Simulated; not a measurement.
# Ir, first-principles data

Ir:
```cif
data_Ir
_chemical_formula_sum 'Ir1'
_space_group_name_H-M_alt 'P 1'
_space_group_IT_number 1
_cell_length_a 2.71566
_cell_length_b 2.71566
_cell_length_c 2.71566
_cell_angle_alpha 60.000
_cell_angle_beta 60.000
_cell_angle_gamma 60.000
loop_
_space_group_symop_operation_xyz
  'x, y, z'
loop_
_atom_site_label
_atom_site_type_symbol
_atom_site_fract_x
_atom_site_fract_y
_atom_site_fract_z
_atom_site_occupancy
Ir1 Ir 0.00000 0.00000 0.00000 1
```

Space group Fm-3m (No. 225), fcc (Cu type); conventional cell a = b = c = 3.8405 Å, α = β = γ = 90.00°.

Method: PBE+D3(BJ) (plane waves, PAW). Geometry: relaxed at this level of theory. Other levels are named where they apply.

### Cell and energy

Volume per atom: 14.16 Å³
Density: 22.54 g/cm³

### Electronic structure

- Electronic character = metallic (no gap)
- Density of states at the Fermi level = 0.90 states/eV per atom (mean over ±0.08 eV)

### Mechanics

- Bulk modulus (Birch–Murnaghan fit): 373 GPa
- Pressure derivative B′: 5.1
- Elastic constants (relaxed ions, GPa): C11 = 628, C12 = 247, C44 = 281
- Mechanical stability: stable (all eigenvalues of C positive)
- Hill bulk and shear moduli: 374 and 240 GPa
- Young's modulus: 594 GPa
- Poisson's ratio: 0.24
- Debye temperature from the elastic constants: 445 K

Measured values beside these (the calculation is for a static lattice, so differences also hold thermal and zero-point effects unless the basis says static lattice):

| quantity | measured | PBE+D3(BJ) | basis and source |
|---|---|---|---|
| a (Å) | 3.831 | 3.841 | static lattice; 0 K; static lattice: zero-point anharmonic expansion removed; as given in Daniel Mejia-Rodriguez, S. B. Trickey, Physical review. B. (2018), arXiv:1807.09216 |
| B₀ (GPa) | 365 | 373 | static lattice; 0 K; corrected for temperature and zero-point phonon effects; as given in H. Levämäki, M. P. J. Punkkinen, K. Kokko et al., Physical Review B (2014), arXiv:1402.3671 |
| C11 (GPa) | 590 | 628 | temperature not stated; as given in Michael J. Mehl, Dimitrios A. Papaconstantopoulos, Physical review. B, Condensed matter (1996), arXiv:mtrl-th/9602003 |
| C12 (GPa) | 249 | 247 | temperature not stated; as given in Michael J. Mehl, Dimitrios A. Papaconstantopoulos, Physical review. B, Condensed matter (1996), arXiv:mtrl-th/9602003 |
| C44 (GPa) | 262 | 281 | temperature not stated; as given in Michael J. Mehl, Dimitrios A. Papaconstantopoulos, Physical review. B, Condensed matter (1996), arXiv:mtrl-th/9602003 |

The cell was relaxed with PBE+D3(BJ) under the symmetry of its start. The run is not spin-polarised. The pairwise dispersion correction was not fitted to metals. As this level gives no gap, shear constants depend on the k-mesh and smearing (Fermi–Dirac, 0.1 eV here). Scalar-relativistic: spin–orbit coupling is off unless named, which matters more the heavier the elements.

Potentials: the later of the program's two PAW sets.
